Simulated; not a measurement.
**CH₂Al (quartet): PBE, BLYP, r2SCAN, B97M-V, PBE0, B3LYP over vertical spin and charge gaps, def2-QZVPP**

How well do these functionals follow the top wave-function level for CH₂Al (quartet) over vertical spin and charge gaps?

The runs use an electronic-structure code, Gaussian basis; def2-QZVPP, all electrons in the functionals.

The runs, in order: PBE, BLYP, r2SCAN, B97M-V, PBE0, B3LYP, at charge 0, quartet; charge 0, doublet; charge 0, sextet; charge 1, triplet; charge 1, quintet.

### Step 1. The geometry

The geometry is a PBE0/def2-TZVP stationary point (not a proven minimum).

4 atoms, charge 0, spin multiplicity 4.

Atoms are counted from 1 here; the program's logs count them from 0.

Bond lengths: Al1–C2 1.948 Å, C2–H3 1.088 Å, C2–H4 1.088 Å. Angles: Al1–C2–H3 122.6°, Al1–C2–H4 122.6°, H3–C2–H4 114.8°.

Coordinates:

```xyz
4
CH2Al
Al    0.0000    0.0000    0.6950
C     0.0000    0.0000   -1.2528
H     0.0000    0.9163   -1.8387
H     0.0000   -0.9163   -1.8387
```

No dispersion term is added; B97M-V holds VV10 nonlocal correlation. B3LYP takes the VWN-RPA correlation.

The geometry shown and the zero of energy belong to the point charge 0, quartet. The yardstick, UCCSD(T), and other wave-function levels (R restricted, U unrestricted, valence and pair active spaces) come from earlier runs.

### Step 2. PBE, charge 0, quartet

Input file in.yaml:

```yaml
crystal:
  periodic: [false, false, false]
  atoms:
    - {symbol: Al, position_ang: [0.000000, 0.000000, 0.695038]}
    - {symbol: C, position_ang: [0.000000, 0.000000, -1.252764]}
    - {symbol: H, position_ang: [0.000000, 0.916303, -1.838714]}
    - {symbol: H, position_ang: [0.000000, -0.916304, -1.838714]}
basis:
  gaussian: {orbitals: "def2-QZVPP.json"}
magnetization: {spin_polarized: true, initial_magnetization: 3}
hamiltonian: {xc: {name: PBE}}
output: {orbitals: {seedname: orbitals}}
```

Started as:

```bash
> dft run in.yaml --threads 1 --pin off --events-out ev --progress --plain --max-ram 2393MiB
```

Log (excerpt; [...] marks lines left out):

```text
Functional definition: PBE
  name "PBE"
  cite "Perdew, Burke & Ernzerhof, Phys. Rev. Lett. 77, 3865 (1996) doi:10.1103/PhysRevLett.77.3865"
  parent pbe
[...]
645 factors; their error is unknown
[...]
mean field -7657.51179626 eV, -281.4083680647 hartree, gradient 8.9e-6 eV, S^2 3.753310; 4 other end points of the search recorded, 0 dependent functions left out
reference -7657.51184542 eV, -281.4083698712 hartree; 12, 9 occupied and 175, 178 virtual orbitals, 645 factors
Total energy: -7657.51184542 eV, -281.4083698712 hartree
```

It took 9 s on 1 thread of Arm Neoverse V1, shared host; peak memory 0.3 GiB.

From the report: ⟨S²⟩ of the determinant 3.753 (pure quartet: 3.75).

### Step 3. PBE, charge 0, doublet

Changes to in.yaml since step 2:

```diff
@@ -9,3 +9,3 @@
   gaussian: {orbitals: "def2-QZVPP.json"}
-magnetization: {spin_polarized: true, initial_magnetization: 3}
+magnetization: {spin_polarized: true, initial_magnetization: 1}
 hamiltonian: {xc: {name: PBE}}
```

Same command.

Log (excerpt; [...] marks lines left out):

```text
Functional definition: PBE
  name "PBE"
  cite "Perdew, Burke & Ernzerhof, Phys. Rev. Lett. 77, 3865 (1996) doi:10.1103/PhysRevLett.77.3865"
  parent pbe
[...]
645 factors; their error is unknown
[...]
mean field -7659.41664717 eV, -281.4783700443 hartree, gradient 1.7e-5 eV, S^2 0.753920; 5 other end points of the search recorded, 0 dependent functions left out
reference -7659.41668430 eV, -281.4783714089 hartree; 11, 10 occupied and 176, 177 virtual orbitals, 645 factors
Total energy: -7659.41668430 eV, -281.4783714089 hartree
```

Run time: 14 s. Hardware: 1 thread of Arm Neoverse V1, shared host; peak memory 0.31 GiB.

From the report: ⟨S²⟩ of the determinant 0.754 (pure doublet: 0.75).

From charge 0, quartet: -43.9 kcal/mol.

### Step 4. PBE, charge 0, sextet

Changes to in.yaml since step 3:

```diff
@@ -9,3 +9,3 @@
   gaussian: {orbitals: "def2-QZVPP.json"}
-magnetization: {spin_polarized: true, initial_magnetization: 1}
+magnetization: {spin_polarized: true, initial_magnetization: 5}
 hamiltonian: {xc: {name: PBE}}
```

The command is unchanged.

Log (excerpt; [...] marks lines left out):

```text
Functional definition: PBE
  name "PBE"
  cite "Perdew, Burke & Ernzerhof, Phys. Rev. Lett. 77, 3865 (1996) doi:10.1103/PhysRevLett.77.3865"
  parent pbe
[...]
645 factors; their error is unknown
[...]
mean field -7651.02066617 eV, -281.1698234338 hartree, gradient 1.6e-5 eV, S^2 8.753832; 3 other end points of the search recorded, 0 dependent functions left out
reference -7651.02071496 eV, -281.1698252267 hartree; 13, 8 occupied and 174, 179 virtual orbitals, 645 factors
Total energy: -7651.02071496 eV, -281.1698252267 hartree
```

Run time: 8.5 s. Hardware: 1 thread of Arm Neoverse V1, shared host; peak memory 0.29 GiB.

From the report: ⟨S²⟩ of the determinant 8.754 (pure sextet: 8.75).

From charge 0, quartet: +149.7 kcal/mol.

### Step 5. PBE, charge 1, triplet

Changes to in.yaml since step 4:

```diff
@@ -9,3 +9,4 @@
   gaussian: {orbitals: "def2-QZVPP.json"}
-magnetization: {spin_polarized: true, initial_magnetization: 5}
+total_charge: 1
+magnetization: {spin_polarized: true, initial_magnetization: 2}
 hamiltonian: {xc: {name: PBE}}
```

Same command.

Log (excerpt; [...] marks lines left out):

```text
Functional definition: PBE
  name "PBE"
  cite "Perdew, Burke & Ernzerhof, Phys. Rev. Lett. 77, 3865 (1996) doi:10.1103/PhysRevLett.77.3865"
  parent pbe
[...]
645 factors; their error is unknown
[...]
mean field -7651.59338843 eV, -281.1908705885 hartree, gradient 6.2e-5 eV, S^2 2.005376; 0 other end points of the search recorded, 0 dependent functions left out
reference -7651.59343179 eV, -281.1908721821 hartree; 11, 9 occupied and 176, 178 virtual orbitals, 645 factors
Total energy: -7651.59343179 eV, -281.1908721821 hartree
```

It took 4.5 s on 1 thread of Arm Neoverse V1, shared host.

From the report: ⟨S²⟩ of the determinant 2.005 (pure triplet: 2.00).

From charge 0, quartet: +136.5 kcal/mol.

### Step 6. PBE, charge 1, quintet

Changes to in.yaml since step 5:

```diff
@@ -10,3 +10,3 @@
 total_charge: 1
-magnetization: {spin_polarized: true, initial_magnetization: 2}
+magnetization: {spin_polarized: true, initial_magnetization: 4}
 hamiltonian: {xc: {name: PBE}}
```

Launched as before.

Log (excerpt; [...] marks lines left out):

```text
Functional definition: PBE
  name "PBE"
  cite "Perdew, Burke & Ernzerhof, Phys. Rev. Lett. 77, 3865 (1996) doi:10.1103/PhysRevLett.77.3865"
  parent pbe
[...]
645 factors; their error is unknown
[...]
mean field -7645.34302552 eV, -280.9611739882 hartree, gradient 2.0e-5 eV, S^2 6.003354; 4 other end points of the search recorded, 0 dependent functions left out
reference -7645.34307762 eV, -280.9611759029 hartree; 12, 8 occupied and 175, 179 virtual orbitals, 645 factors
Total energy: -7645.34307762 eV, -280.9611759029 hartree
```

It took 9 s on 1 thread of Arm Neoverse V1, shared host; peak memory 0.3 GiB.

From the report: ⟨S²⟩ of the determinant 6.003 (pure quintet: 6.00).

From charge 0, quartet: +280.6 kcal/mol.

### Step 7. BLYP, charge 0, quartet

Changes to in.yaml since step 6:

```diff
@@ -9,5 +9,3 @@
   gaussian: {orbitals: "def2-QZVPP.json"}
-total_charge: 1
-magnetization: {spin_polarized: true, initial_magnetization: 4}
-hamiltonian: {xc: {name: PBE}}
-output: {orbitals: {seedname: orbitals}}
+magnetization: {spin_polarized: true, initial_magnetization: 3}
+hamiltonian: {xc: {name: BLYP}}
```

Same command.

Log (excerpt; [...] marks lines left out):

```text
Functional definition: BLYP
  name "BLYP"
  cite "Becke, Phys. Rev. A 38, 3098 (1988) doi:10.1103/PhysRevA.38.3098"
  cite "Lee, Yang & Parr, Phys. Rev. B 37, 785 (1988) doi:10.1103/PhysRevB.37.785"
[...]
645 factors; their error is unknown
[...]
mean field -7662.30886273 eV, -281.5846570059 hartree, gradient 1.1e-5 eV, S^2 3.753316; 4 other end points of the search recorded, 0 dependent functions left out
reference -7662.30914821 eV, -281.5846674969 hartree; 12, 9 occupied and 175, 178 virtual orbitals, 645 factors
Total energy: -7662.30914821 eV, -281.5846674969 hartree
```

Wall time 9.5 s (1 thread of Arm Neoverse V1, shared host); peak memory 0.3 GiB.

From the report: ⟨S²⟩ of the determinant 3.753 (pure quartet: 3.75).

### Step 8. BLYP, charge 0, doublet

Changes to in.yaml since step 7:

```diff
@@ -9,3 +9,3 @@
   gaussian: {orbitals: "def2-QZVPP.json"}
-magnetization: {spin_polarized: true, initial_magnetization: 3}
+magnetization: {spin_polarized: true, initial_magnetization: 1}
 hamiltonian: {xc: {name: BLYP}}
```

Launched as before.

Log (excerpt; [...] marks lines left out):

```text
Functional definition: BLYP
  name "BLYP"
  cite "Becke, Phys. Rev. A 38, 3098 (1988) doi:10.1103/PhysRevA.38.3098"
  cite "Lee, Yang & Parr, Phys. Rev. B 37, 785 (1988) doi:10.1103/PhysRevB.37.785"
[...]
645 factors; their error is unknown
[...]
mean field -7664.44478755 eV, -281.6631507950 hartree, gradient 1.9e-5 eV, S^2 0.752958; 5 other end points of the search recorded, 0 dependent functions left out
reference -7664.44506134 eV, -281.6631608569 hartree; 11, 10 occupied and 176, 177 virtual orbitals, 645 factors
Total energy: -7664.44506134 eV, -281.6631608569 hartree
```

Wall time 15 s (1 thread of Arm Neoverse V1, shared host); peak memory 0.3 GiB.

From the report: ⟨S²⟩ of the determinant 0.753 (pure doublet: 0.75).

From charge 0, quartet: -49.3 kcal/mol.

### Step 9. BLYP, charge 0, sextet

Changes to in.yaml since step 8:

```diff
@@ -9,3 +9,3 @@
   gaussian: {orbitals: "def2-QZVPP.json"}
-magnetization: {spin_polarized: true, initial_magnetization: 1}
+magnetization: {spin_polarized: true, initial_magnetization: 5}
 hamiltonian: {xc: {name: BLYP}}
```

The command is unchanged.

Log (excerpt; [...] marks lines left out):

```text
Functional definition: BLYP
  name "BLYP"
  cite "Becke, Phys. Rev. A 38, 3098 (1988) doi:10.1103/PhysRevA.38.3098"
  cite "Lee, Yang & Parr, Phys. Rev. B 37, 785 (1988) doi:10.1103/PhysRevB.37.785"
[...]
645 factors; their error is unknown
[...]
mean field -7655.53253776 eV, -281.3356316563 hartree, gradient 1.4e-5 eV, S^2 8.753134; 3 other end points of the search recorded, 0 dependent functions left out
reference -7655.53284938 eV, -281.3356431083 hartree; 13, 8 occupied and 174, 179 virtual orbitals, 645 factors
Total energy: -7655.53284938 eV, -281.3356431083 hartree
```

It took 9 s on 1 thread of Arm Neoverse V1, shared host; peak memory 0.29 GiB.

From the report: ⟨S²⟩ of the determinant 8.753 (pure sextet: 8.75).

From charge 0, quartet: +156.3 kcal/mol.

### Step 10. BLYP, charge 1, triplet

Changes to in.yaml since step 9:

```diff
@@ -9,3 +9,4 @@
   gaussian: {orbitals: "def2-QZVPP.json"}
-magnetization: {spin_polarized: true, initial_magnetization: 5}
+total_charge: 1
+magnetization: {spin_polarized: true, initial_magnetization: 2}
 hamiltonian: {xc: {name: BLYP}}
```

Launched as before.

Log (excerpt; [...] marks lines left out):

```text
Functional definition: BLYP
  name "BLYP"
  cite "Becke, Phys. Rev. A 38, 3098 (1988) doi:10.1103/PhysRevA.38.3098"
  cite "Lee, Yang & Parr, Phys. Rev. B 37, 785 (1988) doi:10.1103/PhysRevB.37.785"
[...]
645 factors; their error is unknown
[...]
mean field -7656.65802949 eV, -281.3769927147 hartree, gradient 1.5e-5 eV, S^2 2.004910; 0 other end points of the search recorded, 0 dependent functions left out
reference -7656.65831099 eV, -281.3770030595 hartree; 11, 9 occupied and 176, 178 virtual orbitals, 645 factors
Total energy: -7656.65831099 eV, -281.3770030595 hartree
```

Wall time 4.5 s (1 thread of Arm Neoverse V1, shared host).

From the report: ⟨S²⟩ of the determinant 2.005 (pure triplet: 2.00).

From charge 0, quartet: +130.3 kcal/mol.

### Step 11. BLYP, charge 1, quintet

Changes to in.yaml since step 10:

```diff
@@ -10,3 +10,3 @@
 total_charge: 1
-magnetization: {spin_polarized: true, initial_magnetization: 2}
+magnetization: {spin_polarized: true, initial_magnetization: 4}
 hamiltonian: {xc: {name: BLYP}}
```

The command is unchanged.

Log (excerpt; [...] marks lines left out):

```text
Functional definition: BLYP
  name "BLYP"
  cite "Becke, Phys. Rev. A 38, 3098 (1988) doi:10.1103/PhysRevA.38.3098"
  cite "Lee, Yang & Parr, Phys. Rev. B 37, 785 (1988) doi:10.1103/PhysRevB.37.785"
[...]
645 factors; their error is unknown
[...]
mean field -7650.16338381 eV, -281.1383188882 hartree, gradient 2.4e-5 eV, S^2 6.002764; 7 other end points of the search recorded, 0 dependent functions left out
reference -7650.16368904 eV, -281.1383301052 hartree; 12, 8 occupied and 175, 179 virtual orbitals, 645 factors
Total energy: -7650.16368904 eV, -281.1383301052 hartree
```

Run time: 14 s. Hardware: 1 thread of Arm Neoverse V1, shared host; peak memory 0.32 GiB.

From the report: ⟨S²⟩ of the determinant 6.003 (pure quintet: 6.00).

From charge 0, quartet: +280.1 kcal/mol.

### Step 12. r2SCAN, charge 0, quartet

Changes to in.yaml since step 11:

```diff
@@ -9,4 +9,3 @@
   gaussian: {orbitals: "def2-QZVPP.json"}
-total_charge: 1
-magnetization: {spin_polarized: true, initial_magnetization: 4}
-hamiltonian: {xc: {name: BLYP}}
+magnetization: {spin_polarized: true, initial_magnetization: 3}
+hamiltonian: {xc: {name: r2SCAN}}
```

Same command.

Log (excerpt; [...] marks lines left out):

```text
Functional definition: r2SCAN
  name "r2SCAN"
  cite "Furness, Kaplan, Ning, Perdew & Sun, J. Phys. Chem. Lett. 11, 8208 (2020) doi:10.1021/acs.jpclett.0c02405"
  cite "Furness, Kaplan, Ning, Perdew & Sun, J. Phys. Chem. Lett. 11, 9248 (2020) doi:10.1021/acs.jpclett.0c03077"
  parent r2scan
[...]
645 factors; their error is unknown
[...]
mean field -7661.45967403 eV, -281.5534498966 hartree, gradient 2.7e-5 eV, S^2 3.756779; 4 other end points of the search recorded, 0 dependent functions left out
reference -7661.45969683 eV, -281.5534507345 hartree; 12, 9 occupied and 175, 178 virtual orbitals, 645 factors
Total energy: -7661.45969683 eV, -281.5534507345 hartree
```

It took 21 s on 1 thread of Arm Neoverse V1, shared host; peak memory 0.35 GiB.

From the report: ⟨S²⟩ of the determinant 3.757 (pure quartet: 3.75).

### Step 13. r2SCAN, charge 0, doublet

Changes to in.yaml since step 12:

```diff
@@ -9,3 +9,3 @@
   gaussian: {orbitals: "def2-QZVPP.json"}
-magnetization: {spin_polarized: true, initial_magnetization: 3}
+magnetization: {spin_polarized: true, initial_magnetization: 1}
 hamiltonian: {xc: {name: r2SCAN}}
```

Launched as before.

Log (excerpt; [...] marks lines left out):

```text
Functional definition: r2SCAN
  name "r2SCAN"
  cite "Furness, Kaplan, Ning, Perdew & Sun, J. Phys. Chem. Lett. 11, 8208 (2020) doi:10.1021/acs.jpclett.0c02405"
  cite "Furness, Kaplan, Ning, Perdew & Sun, J. Phys. Chem. Lett. 11, 9248 (2020) doi:10.1021/acs.jpclett.0c03077"
  parent r2scan
[...]
645 factors; their error is unknown
[...]
mean field -7663.17640640 eV, -281.6165386476 hartree, gradient 8.2e-6 eV, S^2 0.757058; 5 other end points of the search recorded, 0 dependent functions left out
reference -7663.17642392 eV, -281.6165392915 hartree; 11, 10 occupied and 176, 177 virtual orbitals, 645 factors
Total energy: -7663.17642392 eV, -281.6165392915 hartree
```

Run time: 35 s. Hardware: 1 thread of Arm Neoverse V1, shared host; peak memory 0.38 GiB.

From the report: ⟨S²⟩ of the determinant 0.757 (pure doublet: 0.75).

From charge 0, quartet: -39.6 kcal/mol.

### Step 14. r2SCAN, charge 0, sextet

Changes to in.yaml since step 13:

```diff
@@ -9,3 +9,3 @@
   gaussian: {orbitals: "def2-QZVPP.json"}
-magnetization: {spin_polarized: true, initial_magnetization: 1}
+magnetization: {spin_polarized: true, initial_magnetization: 5}
 hamiltonian: {xc: {name: r2SCAN}}
```

The command is unchanged.

Log (excerpt; [...] marks lines left out):

```text
Functional definition: r2SCAN
  name "r2SCAN"
  cite "Furness, Kaplan, Ning, Perdew & Sun, J. Phys. Chem. Lett. 11, 8208 (2020) doi:10.1021/acs.jpclett.0c02405"
  cite "Furness, Kaplan, Ning, Perdew & Sun, J. Phys. Chem. Lett. 11, 9248 (2020) doi:10.1021/acs.jpclett.0c03077"
  parent r2scan
[...]
645 factors; their error is unknown
[...]
mean field -7655.30931401 eV, -281.3274283349 hartree, gradient 4.8e-5 eV, S^2 8.757048; 0 other end points of the search recorded, 0 dependent functions left out
reference -7655.30933721 eV, -281.3274291876 hartree; 13, 8 occupied and 174, 179 virtual orbitals, 645 factors
Total energy: -7655.30933721 eV, -281.3274291876 hartree
```

It took 8.5 s on 1 thread of Arm Neoverse V1, shared host.

From the report: ⟨S²⟩ of the determinant 8.757 (pure sextet: 8.75).

From charge 0, quartet: +141.8 kcal/mol.

### Step 15. r2SCAN, charge 1, triplet

Changes to in.yaml since step 14:

```diff
@@ -9,3 +9,4 @@
   gaussian: {orbitals: "def2-QZVPP.json"}
-magnetization: {spin_polarized: true, initial_magnetization: 5}
+total_charge: 1
+magnetization: {spin_polarized: true, initial_magnetization: 2}
 hamiltonian: {xc: {name: r2SCAN}}
```

Same command.

Log (excerpt; [...] marks lines left out):

```text
Functional definition: r2SCAN
  name "r2SCAN"
  cite "Furness, Kaplan, Ning, Perdew & Sun, J. Phys. Chem. Lett. 11, 8208 (2020) doi:10.1021/acs.jpclett.0c02405"
  cite "Furness, Kaplan, Ning, Perdew & Sun, J. Phys. Chem. Lett. 11, 9248 (2020) doi:10.1021/acs.jpclett.0c03077"
  parent r2scan
[...]
645 factors; their error is unknown
[...]
mean field -7655.45708626 eV, -281.3328588647 hartree, gradient 1.6e-5 eV, S^2 2.011733; 0 other end points of the search recorded, 0 dependent functions left out
reference -7655.45710162 eV, -281.3328594294 hartree; 11, 9 occupied and 176, 178 virtual orbitals, 645 factors
Total energy: -7655.45710162 eV, -281.3328594294 hartree
```

It took 9 s on 1 thread of Arm Neoverse V1, shared host.

From the report: ⟨S²⟩ of the determinant 2.012 (pure triplet: 2.00).

From charge 0, quartet: +138.4 kcal/mol.

### Step 16. r2SCAN, charge 1, quintet

Changes to in.yaml since step 15:

```diff
@@ -10,3 +10,3 @@
 total_charge: 1
-magnetization: {spin_polarized: true, initial_magnetization: 2}
+magnetization: {spin_polarized: true, initial_magnetization: 4}
 hamiltonian: {xc: {name: r2SCAN}}
```

Same command.

Log (excerpt; [...] marks lines left out):

```text
Functional definition: r2SCAN
  name "r2SCAN"
  cite "Furness, Kaplan, Ning, Perdew & Sun, J. Phys. Chem. Lett. 11, 8208 (2020) doi:10.1021/acs.jpclett.0c02405"
  cite "Furness, Kaplan, Ning, Perdew & Sun, J. Phys. Chem. Lett. 11, 9248 (2020) doi:10.1021/acs.jpclett.0c03077"
  parent r2scan
[...]
645 factors; their error is unknown
[...]
mean field -7649.53824208 eV, -281.1153453532 hartree, gradient 2.8e-5 eV, S^2 6.006296; 4 other end points of the search recorded, 0 dependent functions left out
reference -7649.53826130 eV, -281.1153460597 hartree; 12, 8 occupied and 175, 179 virtual orbitals, 645 factors
Total energy: -7649.53826130 eV, -281.1153460597 hartree
```

Wall time 19 s (1 thread of Arm Neoverse V1, shared host); peak memory 0.34 GiB.

From the report: ⟨S²⟩ of the determinant 6.006 (pure quintet: 6.00).

From charge 0, quartet: +274.9 kcal/mol.

### Step 17. B97M-V, charge 0, quartet

Changes to in.yaml since step 16:

```diff
@@ -9,4 +9,3 @@
   gaussian: {orbitals: "def2-QZVPP.json"}
-total_charge: 1
-magnetization: {spin_polarized: true, initial_magnetization: 4}
-hamiltonian: {xc: {name: r2SCAN}}
+magnetization: {spin_polarized: true, initial_magnetization: 3}
+hamiltonian: {xc: {name: B97M-V}}
```

Same command.

Log (excerpt; [...] marks lines left out):

```text
Functional definition: B97M-V
  name "B97M-V"
  cite "Mardirossian & Head-Gordon, J. Chem. Phys. 142, 074111 (2015) doi:10.1063/1.4907719"
  cite "Becke, J. Chem. Phys. 107, 8554 (1997) doi:10.1063/1.475007"
  cite "Vydrov & Van Voorhis, J. Chem. Phys. 133, 244103 (2010) doi:10.1063/1.3521275"
  # Of w^i u^j: cxij and so on, Table III.
[...]
  gx(w, u) = cx00 + cx01*u + cx02*u^2 + (cx10 + cx11*u)*w
[...]
  gos(w, u) = cos00 + cos01*u + cos03*u^3 + cos10*w + cos32*w^3*u^2
[...]
      + integral(e_c_pw_mod_opposite_spin*gos(b97_w_opposite, b97_u_opposite)) + vv10(b, c)
645 factors; their error is unknown
[...]
mean field -7660.98827004 eV, -281.5361261196 hartree, gradient 1.2e-5 eV, S^2 3.754964; 4 other end points of the search recorded, 0 dependent functions left out
reference -7660.98833875 eV, -281.5361286447 hartree; 12, 9 occupied and 175, 178 virtual orbitals, 645 factors
Total energy: -7660.98833875 eV, -281.5361286447 hartree
```

Wall time 36 s (1 thread of Arm Neoverse V1, shared host); peak memory 0.4 GiB.

From the report: ⟨S²⟩ of the determinant 3.755 (pure quartet: 3.75).

### Step 18. B97M-V, charge 0, doublet

Changes to in.yaml since step 17:

```diff
@@ -9,3 +9,3 @@
   gaussian: {orbitals: "def2-QZVPP.json"}
-magnetization: {spin_polarized: true, initial_magnetization: 3}
+magnetization: {spin_polarized: true, initial_magnetization: 1}
 hamiltonian: {xc: {name: B97M-V}}
```

The command is unchanged.

Log (excerpt; [...] marks lines left out):

```text
Functional definition: B97M-V
  name "B97M-V"
  cite "Mardirossian & Head-Gordon, J. Chem. Phys. 142, 074111 (2015) doi:10.1063/1.4907719"
  cite "Becke, J. Chem. Phys. 107, 8554 (1997) doi:10.1063/1.475007"
  cite "Vydrov & Van Voorhis, J. Chem. Phys. 133, 244103 (2010) doi:10.1063/1.3521275"
  # Of w^i u^j: cxij and so on, Table III.
[...]
  gx(w, u) = cx00 + cx01*u + cx02*u^2 + (cx10 + cx11*u)*w
[...]
  gos(w, u) = cos00 + cos01*u + cos03*u^3 + cos10*w + cos32*w^3*u^2
[...]
      + integral(e_c_pw_mod_opposite_spin*gos(b97_w_opposite, b97_u_opposite)) + vv10(b, c)
645 factors; their error is unknown
[...]
mean field -7663.12508623 eV, -281.6146526662 hartree, gradient 3.3e-5 eV, S^2 0.754736; 5 other end points of the search recorded, 0 dependent functions left out
reference -7663.12514112 eV, -281.6146546833 hartree; 11, 10 occupied and 176, 177 virtual orbitals, 645 factors
Total energy: -7663.12514112 eV, -281.6146546833 hartree
```

Run time: 44 s. Hardware: 1 thread of Arm Neoverse V1, shared host; peak memory 0.4 GiB.

From the report: ⟨S²⟩ of the determinant 0.755 (pure doublet: 0.75).

From charge 0, quartet: -49.3 kcal/mol.

(Part 1 of 2 ends here.)
